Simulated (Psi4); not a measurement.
# BHLYP/aug-cc-pVTZ run of HOF (hypofluorous acid)

What is the energy change on altering one bond length of HOF (hypofluorous acid) at BHLYP/aug-cc-pVTZ? 

The results are computed with Psi4 1.11.

**Experimental background.**

NIST CCCBDB; in doubt, as an older value, an estimate or one at odds with other calculations quotes, for the gas: dipole moment 2.23 D.

How close the calculation comes is told below.

## (1) The system as given

HOF: 3 atoms, total charge 0, spin state singlet. As SMILES, `OF`. The shape is that of a PBE0-D4/def2-TZVP optimisation.

Bond lengths: O1–F2 1.406 Å, O1–H3 0.969 Å. Angles: F2–O1–H3 99.1°.

## (2) The energy at BHLYP/aug-cc-pVTZ

run.py

```python
import psi4

psi4.set_memory(2200000000)
psi4.set_num_threads(1)
psi4.set_output_file('psi4.out', False)

m = psi4.geometry("""
0 1
O      0.81369717    -0.39748499     0.40880445
F     -0.41934912     1.91735392    -0.02074919
H     -0.39436694    -1.51986893    -0.38805526
units au
symmetry c1
no_reorient
no_com
""")

psi4.set_options({
    'basis': 'aug-cc-pVTZ',
    'puream': True,
    'e_convergence': 1e-09,
    'd_convergence': 1e-08,
    'scf_type': 'pk',
    'dft_radial_points': 99,
    'dft_spherical_points': 590,
})

E = psi4.energy("BHHLYP", molecule=m)
print(f'total energy {E:.8f} hartree = {E * 27.211386:.5f} eV')
for k, v in sorted(psi4.core.scalar_variables().items()):
    print(f'{k:45s} {v:18.10f}')
```

Launch:

```
python run.py
```

psi4.out:

```text
[...]
  Running in c1 symmetry.
[...]
  Nuclear repulsion =   34.062701197293578
[...]
  Multiplicity = 1
[...]
  Nalpha       = 9
  Nbeta        = 9
[...]
    Number of basis functions: 115
[...]
   @RKS iter   1:  -175.49305096365342   -4.77643e-01   2.79384e-03 DIIS/ADIIS
[...]
   @RKS iter  11:  -175.52773874724826   -2.98428e-12   3.20501e-09 DIIS
[...]
    Orbital Energies [Eh]
    ---------------------
    Doubly Occupied:
       1A    -25.361343     2A    -19.806727     3A     -1.425299
       4A     -1.117071     5A     -0.664835     6A     -0.595269
       7A     -0.589044     8A     -0.484929     9A     -0.418065
[...]
  @RKS Final Energy:  -175.52773874724826
   => Energetics <=
    Nuclear Repulsion Energy =             34.0627011972935776
    One-Electron Energy =                -311.0698557449937312
    Two-Electron Energy =                 111.4651132771405315
    DFT Exchange-Correlation Energy =      -9.9856974766886246
    Empirical Dispersion Energy =           0.0000000000000000
    VV10 Nonlocal Energy =                  0.0000000000000000
    Total Energy =                       -175.5277387472482644
[...]
 Multipole Moments:
 ------------------------------------------------------------------------------------
     Multipole            Electronic (a.u.)      Nuclear  (a.u.)        Total (a.u.)
 ------------------------------------------------------------------------------------
 L = 1.  Multiply by 2.5417464519 to convert [e a0] to [Debye]
 Dipole X            :         -2.6748986            2.3410683           -0.3338303
 Dipole Y            :        -13.2176419           12.5564364           -0.6612054
 Dipole Z            :         -2.9547717            2.6956376           -0.2591341
 Magnitude           :                                                    0.7847202
[...]
```

Standard output:

```text
total energy -175.52773875 hartree = -4776.35305 eV
CURRENT ENERGY                                   -175.5277387472
CURRENT REFERENCE ENERGY                         -175.5277387472
DD SOLVATION ENERGY                                 0.0000000000
DFT FUNCTIONAL TOTAL ENERGY                      -175.5277387472
DFT TOTAL ENERGY                                 -175.5277387472
DFT VV10 ENERGY                                     0.0000000000
DFT XC ENERGY                                      -9.9856974767
GRID ELECTRONS ALPHA                                9.0000000158
GRID ELECTRONS BETA                                 9.0000000158
GRID ELECTRONS TOTAL                               18.0000000317
NUCLEAR REPULSION ENERGY                           34.0627011973
ONE-ELECTRON ENERGY                              -311.0698557450
PCM POLARIZATION ENERGY                             0.0000000000
PE ENERGY                                           0.0000000000
SCF ITERATION ENERGY                             -175.5277387472
SCF ITERATIONS                                     11.0000000000
SCF TOTAL ENERGY                                 -175.5277387472
TWO-ELECTRON ENERGY                               111.4651132771
XC GRID RADIAL POINTS                              99.0000000000
XC GRID SPHERICAL POINTS                          590.0000000000
XC GRID TOTAL POINTS                           171955.0000000000
```

It took 11 s on 1 thread of Intel Xeon Platinum 8488C (Sapphire Rapids), shared host; peak memory 0.74 GiB.

## (3) The distorted shape, same level

job.json

```json
{
 "schema_name": "qcschema_input",
 "schema_version": 1,
 "molecule": {
  "schema_name": "qcschema_molecule",
  "schema_version": 2,
  "symbols": ["O", "F", "H"],
  "geometry": [0.99487466, -0.22915764, 0.52831262, -0.23817163, 2.08568128, 0.09875898, -0.39436694, -1.51986893, -0.38805526],
  "molecular_charge": 0,
  "molecular_multiplicity": 1,
  "fix_symmetry": "c1",
  "fix_com": true,
  "fix_orientation": true
 },
 "driver": "energy",
 "model": {
  "method": "bhhlyp",
  "basis": "aug-cc-pVTZ"
 },
 "keywords": {
  "puream": true,
  "e_convergence": 1e-09,
  "d_convergence": 1e-08,
  "scf_type": "pk",
  "dft_radial_points": 99,
  "dft_spherical_points": 590,
  "scf_properties": ["LOWDIN_CHARGES", "MAYER_INDICES", "QUADRUPOLE"]
 }
}
```

Launch:

```
psi4 --qcschema job.json -n 1 --memory 2200MB
```

stdout:

```text
[...]
  Running in c1 symmetry.
[...]
  Nuclear repulsion =   33.360956476562173
[...]
  Multiplicity = 1
[...]
  Nalpha       = 9
  Nbeta        = 9
[...]
    Number of basis functions: 115
[...]
   @RKS iter   1:  -175.47497220450876   -5.27680e-01   2.70453e-03 DIIS/ADIIS
[...]
   @RKS iter  11:  -175.51080077315888   -2.84217e-12   2.64462e-09 DIIS
[...]
    Orbital Energies [Eh]
    ---------------------
    Doubly Occupied:
       1A    -25.356418     2A    -19.814247     3A     -1.416770
       4A     -1.086652     5A     -0.641085     6A     -0.589622
       7A     -0.584052     8A     -0.471688     9A     -0.411840
[...]
  @RKS Final Energy:  -175.51080077315888
   => Energetics <=
    Nuclear Repulsion Energy =             33.3609564765621727
    One-Electron Energy =                -309.8335467168753325
    Two-Electron Energy =                 110.9177720295888747
    DFT Exchange-Correlation Energy =      -9.9559825624346399
    Empirical Dispersion Energy =           0.0000000000000000
    VV10 Nonlocal Energy =                  0.0000000000000000
    Total Energy =                       -175.5108007731588771
[...]
 Multipole Moments:
 ------------------------------------------------------------------------------------
     Multipole            Electronic (a.u.)      Nuclear  (a.u.)        Total (a.u.)
 ------------------------------------------------------------------------------------
 L = 1.  Multiply by 2.5417464519 to convert [e a0] to [Debye]
 Dipole X            :         -5.7912339            5.4210857           -0.3701482
 Dipole Y            :        -16.1274531           15.4180015           -0.7094517
 Dipole Z            :         -5.0119753            4.7272765           -0.2846988
 Magnitude           :                                                    0.8493437
 L = 2.  Multiply by 1.3450342976 to convert [e a0^2] to [Debye ang]
 Quadrupole XX       :        -16.9127158            8.5842615           -8.3284543
 Quadrupole XY       :          6.1623321           -5.6952300            0.4671021
[...]
```

The result, in JSON:

```text
{
 "driver": "energy",
 "model": {
  "method": "bhhlyp",
  "basis": "aug-cc-pVTZ"
 },
 "success": true,
 "return_result": -175.51080077315888,
 "properties": {
  "calcinfo_nbasis": 115,
  "calcinfo_nmo": 115,
  "calcinfo_nalpha": 9,
  "calcinfo_nbeta": 9,
  "calcinfo_natom": 3,
  "nuclear_repulsion_energy": 33.36095647656217,
  "return_energy": -175.51080077315888,
  "scf_one_electron_energy": -309.83354671687533,
  "scf_two_electron_energy": 110.91777202958887,
  "scf_xc_energy": -9.95598256243464,
  "scf_dipole_moment": [-0.37014821558189404, -0.7094516622728957, -0.28469876437706976],
  "scf_total_energy": -175.51080077315888,
  "scf_iterations": 11
 }
}
```

Run time: 11 s. Hardware: 1 thread of Intel Xeon Platinum 8488C (Sapphire Rapids), shared host; peak memory 0.75 GiB.

## (4) Outcome

At BHLYP/aug-cc-pVTZ:

| quantity | value |
| --- | --- |
| first shape: total energy | -175.52774 Eh |
| first shape: dipole moment | 1.99 D |
| first shape: HOMO energy | -11.38 eV |
| first shape: LUMO energy | -0.15 eV |
| first shape: HOMO–LUMO gap | 11.23 eV |
| distorted shape: total energy | -175.51080 Eh |
| distorted shape: dipole moment | 2.16 D |
| distorted shape: HOMO energy | -11.21 eV |
| distorted shape: LUMO energy | -0.43 eV |
| distorted shape: HOMO–LUMO gap | 10.77 eV |
| energy change with the O1–H3 bond stretched from 0.969 to 1.115 Å | 0.461 eV |

**Reading.** With the O1–H3 bond stretched from 0.969 to 1.115 Å the energy rises by 0.46 eV (44.5 kJ/mol). The first shape isn't relaxed at this level, so the change isn't measured from a minimum. Experiment gives 2.23 D for the dipole moment (NIST CCCBDB; in doubt, as an older value, an estimate or one at odds with other calculations), so the computed value is 0.24 D (11 %) too low.
